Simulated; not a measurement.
**KNbO$_{3}$, first-principles data**

KNbO$_{3}$:
```
KNbO3
1.0
    4.02649     0.00000     0.00000
    0.00000     4.02649     0.00000
    0.00000     0.00000     4.02649
K Nb O
1 1 3
Cartesian
  0.00000   0.00000   0.00000
  2.01324   2.01324   2.01324
  0.00000   2.01324   2.01324
  2.01324   0.00000   2.01324
  2.01324   2.01324   0.00000
```

Space group Pm-3m (No. 221), cubic perovskite; conventional cell a = b = c = 4.026 Å, α = β = γ = 90.00°.

Method: the unnamed program at the PBE level (PAW). Geometry: relaxed at this level of theory. Other levels are named where they apply.

### Cell and energy

```json
{
  "volume_per_atom": "13.06 Å³",
  "density": "4.58 g/cm³",
  "Formation energy from the elements (no fitted shifts)": "-2.50 eV/atom"
}
```

### Electronic structure

```json
{
 "band_gap": "1.53 eV (indirect)",
 "valence_band_maximum": "at R",
 "conduction_band_minimum": "at Γ",
 "smallest_direct_gap_on_the_standard_path": "2.18 eV",
 "Electron effective mass, band 1 of 3 at the edge": "8.9 along [100], 0.60 along [110], 0.46 along [111] (mₑ)",
 "Electron effective mass, band 2 of 3 at the edge": "0.27 along [100], 0.46 along [110], 0.37 along [111] (mₑ)",
 "Electron effective mass, band 3 of 3 at the edge": "0.27 along [100], 0.27 along [110], 0.37 along [111] (mₑ)",
 "Electron effective mass with spin–orbit coupling, band 1 of 2 at the edge": "0.76 along [100], 0.52 along [110], 0.42 along [111] (mₑ)",
 "Electron effective mass with spin–orbit coupling, band 2 of 2 at the edge": "0.27 along [100], 0.32 along [110], 0.37 along [111] (mₑ)",
 "HSE06 gap on the PBE cell": "2.75 eV",
 "Gap with spin–orbit coupling": "1.49 eV"
}
```

### Mechanics

```json
{
  "Bulk modulus (Birch–Murnaghan fit)": "175 GPa",
  "Pressure derivative B′": "4.5",
  "Elastic constants (relaxed ions, GPa)": "C11 = 380, C12 = 73.6, C44 = 93.0",
  "mechanical_stability": "stable (all eigenvalues of C positive)",
  "hill_bulk_and_shear_moduli": "176 and 114 GPa",
  "Young's modulus": "281 GPa",
  "Poisson's ratio": "0.23",
  "debye_temperature_from_the_elastic_constants": "698 K"
}
```

### Dielectric response

```json
{
  "Electronic dielectric constant ε∞ (DFPT)": "6.46",
  "Born charges (a third of the trace)": "K +1.14, Nb +9.67, O -3.60 e"
}
```

### Phonons

```json
{
 "Highest zone-centre frequency (without LO–TO term)": "465 cm⁻¹",
 "zone_centre_stability": "unstable, softest mode 239i cm⁻¹",
 "dynamical_stability_on_the_path": "unstable, down to 243i cm⁻¹"
}
```

### Charges

```json
{
  "bader_charges": "K +0.82, Nb +2.75, O -1.19 e"
}
```

Measured values beside these (the calculation is for a static lattice, so differences also hold thermal and zero-point effects unless the basis says static lattice):

```tsv
quantity	measured	PBE	basis and source
a (Å)	4.020	4.026	high temperature; as given in Yubo Zhang, Jianwei Sun, John P. Perdew et al., Physical review. B. (2017), arXiv:1702.04817
```

This is a known high-temperature phase of the composition, computed here at zero pressure and temperature. The cell was relaxed with PBE under the symmetry of its start. The run is not spin-polarised. The references are the lowest solids computed at this level, not always the standard phases (solids in place of the gases). Spin–orbit coupling is left out wherever it is not named.

Potentials: the later of the program's two PAW sets.
